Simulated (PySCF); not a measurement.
# CH5NSi (SMILES C[Si]N): PBE0/cc-pVTZ

What is the vertical ionisation energy of CH5NSi at PBE0/cc-pVTZ? The job is set up through a Python script.

The results are computed with PySCF 2.14.0.

## (1) The structure to begin with

CH5NSi: 8 atoms, total charge 0, spin state singlet. As SMILES, `C[Si]N`. Geometry: relaxed at PBE0-D4/def2-TZVP. This is one conformer, not always the lowest.

Bond lengths: C1–Si2 1.904 Å, Si2–N3 1.709 Å, C1–H4 1.094 Å, C1–H5 1.094 Å, C1–H6 1.098 Å, N3–H7 1.008 Å, N3–H8 1.010 Å. Angles: C1–Si2–N3 98.7°, Si2–C1–H4 115.0°, Si2–C1–H5 110.7°, Si2–C1–H6 107.9°, Si2–N3–H7 121.7°, Si2–N3–H8 126.1°, H4–C1–H5 108.8°, H4–C1–H6 108.0°, H5–C1–H6 106.1°, H7–N3–H8 112.1°.

## (2) The energy at PBE0/cc-pVTZ

job.py

```python
from pyscf import gto, dft

system = gto.M(
    atom='''
C       -0.660000       0.824700      -0.552100
Si       0.963800       0.653800       0.427700
N        0.932200      -1.034400       0.690700
H       -1.026400      -0.101800      -1.004300
H       -0.562500       1.583400      -1.334100
H       -1.431400       1.195000       0.135900
H        1.651200      -1.501900       1.220100
H        0.225200      -1.675700       0.360300
''',
    max_memory=1860,
    basis='cc-pvtz',
    verbose=3,
    spin=0,
)

mf = dft.RKS(system)
mf.xc = 'pbe0'
mf.conv_tol = 1e-10
mf.grids.level = 4
mf.kernel()
if not mf.converged:
    mf = mf.newton().run(mf.mo_coeff, mf.mo_occ)

e_tot = mf.e_tot
print('E(%s) = %.9f' % ('PBE0', e_tot))
```

Started as:

```console
$ OMP_NUM_THREADS=1 python job.py
```

The program printed:

```text
converged SCF energy = -385.16674611028
E(PBE0) = -385.166746110
```

Wall time 31 s (1 thread of Arm Neoverse V1, shared host); peak memory 1.2 GiB.

## (3) The doublet cation, same level

job.py

```python
from pyscf import gto, dft

mol = gto.M(
    atom='''
C     -1.247219     1.558457    -1.043318
Si     1.821318     1.235503     0.808236
N      1.761603    -1.954733     1.305234
H     -1.939615    -0.192374    -1.897852
H     -1.062971     2.992192    -2.521084
H     -2.704954     2.258223     0.256814
H      3.120316    -2.838180     2.305655
H      0.425566    -3.166614     0.680868
''',
    verbose=4,
    unit='bohr',
    spin=1,
    max_memory=1860,
    basis='cc-pvtz',
    charge=1,
)

calc0 = dft.UKS(mol, xc='pbe0')
calc0.grids.level = 4
calc0.conv_tol = 1e-10
calc0.kernel()
if not calc0.converged:
    calc0 = calc0.newton().run(calc0.mo_coeff, calc0.mo_occ)

etot = calc0.e_tot
print(f'total energy: {etot:.8f} hartree')
```

Started as:

```console
$ OMP_NUM_THREADS=1 python job.py
```

The program printed:

```text
PySCF version 2.14.0

[INPUT] num. atoms = 8
[INPUT] num. electrons = 31
[INPUT] charge = 1
[INPUT] spin (= nelec alpha-beta = 2S) = 1
[INPUT] symmetry False subgroup None
[INPUT] Mole.unit = bohr
[INPUT] Symbol           X                Y                Z      unit          X                Y                Z       unit  Magmom
[INPUT]  1 C     -0.659999871826   0.824699928599  -0.552100109343 AA   -1.247219000000   1.558457000000  -1.043318000000 Bohr   0.0
[INPUT]  2 Si     0.963799979438   0.653800031623   0.427700072245 AA    1.821318000000   1.235503000000   0.808236000000 Bohr   0.0
[INPUT]  3 N      0.932200162288  -1.034400157033   0.690700087718 AA    1.761603000000  -1.954733000000   1.305234000000 Bohr   0.0
[INPUT]  4 H     -1.026400055959  -0.101799936774  -1.004300028099 AA   -1.939615000000  -0.192374000000  -1.897852000000 Bohr   0.0
[INPUT]  5 H     -0.562500029069   1.583399817097  -1.334100199615 AA   -1.062971000000   2.992192000000  -2.521084000000 Bohr   0.0
[INPUT]  6 H     -1.431400013387   1.195000148775   0.135900116245 AA   -2.704954000000   2.258223000000   0.256814000000 Bohr   0.0
[INPUT]  7 H      1.651200118069  -1.501900176489   1.220100082244 AA    3.120316000000  -2.838180000000   2.305655000000 Bohr   0.0
[INPUT]  8 H      0.225199828942  -1.675699964580   0.360299829245 AA    0.425566000000  -3.166614000000   0.680868000000 Bohr   0.0

nuclear repulsion = 100.369085242794
number of shells = 57
number of NR pGTOs = 223
number of NR cGTOs = 164
basis = cc-pvtz
ecp = {}

******** <class 'pyscf.dft.uks.UKS'> ********
method = UKS
initial guess = minao
damping factor = 0
level_shift factor = 0
DIIS = <class 'pyscf.scf.diis.CDIIS'>
diis_start_cycle = 1
diis_space = 8
diis_damp = 0
SCF conv_tol = 1e-10
SCF conv_tol_grad = None
SCF max_cycles = 50
direct_scf = True
direct_scf_tol = 1e-13
number electrons alpha = 16  beta = 15
XC library pyscf.dft.libxc version 7.0.0
    S. Lehtola, C. Steigemann, M. J.T. Oliveira, and M. A.L. Marques.,  SoftwareX 7, 1–5 (2018)
XC functionals = pbe0
radial grids:
    Treutler-Ahlrichs [JCP 102, 346 (1995); DOI:10.1063/1.469408] (M4) radial grids

becke partition: Becke, JCP 88, 2547 (1988); DOI:10.1063/1.454033
pruning grids: <function nwchem_prune>
grids dens level: 4
symmetrized grids: False
atomic radii adjust function: <function treutler_atomic_radii_adjust>
small_rho_cutoff = 0
Set gradient conv threshold to 1e-05
tot grids = 163944
init E= -385.163340753163
[... the frontier-level lines of each cycle are left out ...]


cycle= 1 E= -384.80274262797  delta_E= 0.361  |g|= 0.332  |ddm|= 1.27
cycle= 2 E= -384.704950553675  delta_E= 0.0978  |g|= 0.559  |ddm|= 0.591
cycle= 3 E= -384.863166158518  delta_E= -0.158  |g|= 0.0792  |ddm|= 0.329
cycle= 4 E= -384.865773444069  delta_E= -0.00261  |g|= 0.0347  |ddm|= 0.0585
cycle= 5 E= -384.866403843172  delta_E= -0.00063  |g|= 0.00603  |ddm|= 0.0251
cycle= 6 E= -384.866426467235  delta_E= -2.26e-05  |g|= 0.00164  |ddm|= 0.00597
cycle= 7 E= -384.866429165399  delta_E= -2.7e-06  |g|= 0.000607  |ddm|= 0.00205
cycle= 8 E= -384.866429678308  delta_E= -5.13e-07  |g|= 0.000223  |ddm|= 0.000897
cycle= 9 E= -384.866429815134  delta_E= -1.37e-07  |g|= 9.96e-05  |ddm|= 0.000504
cycle= 10 E= -384.86642984982  delta_E= -3.47e-08  |g|= 3.83e-05  |ddm|= 0.000301
cycle= 11 E= -384.866429854103  delta_E= -4.28e-09  |g|= 1.43e-05  |ddm|= 0.000111
cycle= 12 E= -384.866429854527  delta_E= -4.24e-10  |g|= 7.07e-06  |ddm|= 3.07e-05
cycle= 13 E= -384.86642985463  delta_E= -1.03e-10  |g|= 2.4e-06  |ddm|= 1.78e-05
cycle= 14 E= -384.866429854639  delta_E= -9.32e-12  |g|= 9.72e-07  |ddm|= 5.07e-06
Extra cycle  E= -384.866429854639  delta_E= 4.55e-13  |g|= 1.31e-06  |ddm|= 1.53e-06
converged SCF energy = -384.866429854639  <S^2> = 0.75750088  2S+1 = 2.0074869
total energy: -384.86642985 hartree
```

Run time: 86 s. Hardware: 1 thread of Arm Neoverse V1, shared host; peak memory 1.3 GiB.

## (4) What came out

At PBE0/cc-pVTZ:

| quantity | value |
| --- | --- |
| singlet CH5NSi: total energy | -385.16675 Eh |
| singlet CH5NSi: dipole moment | 2.07 D |
| singlet CH5NSi: HOMO energy | -6.01 eV |
| singlet CH5NSi: LUMO energy | -1.02 eV |
| singlet CH5NSi: HOMO–LUMO gap | 4.98 eV |
| doublet cation: total energy | -384.86643 Eh |
| doublet cation: HOMO energy (highest over α and β) | -14.13 eV |
| doublet cation: LUMO energy (lowest over α and β) | -10.24 eV |
| doublet cation: ⟨S²⟩ | 0.758 |
| vertical ionisation energy (to the doublet cation) | 8.172 eV |

In words: The vertical ionisation energy comes to 8.17 eV (188 kcal/mol). The negative HOMO energy of the first species, 6.01 eV, lies 2.17 eV below that difference. Mulliken charges (singlet CH5NSi) run from -0.40 on C1 to +0.15 on H7; they depend strongly on the basis. Mulliken charges (doublet cation) run from -0.31 on C1 to +0.67 on Si2; they depend strongly on the basis.
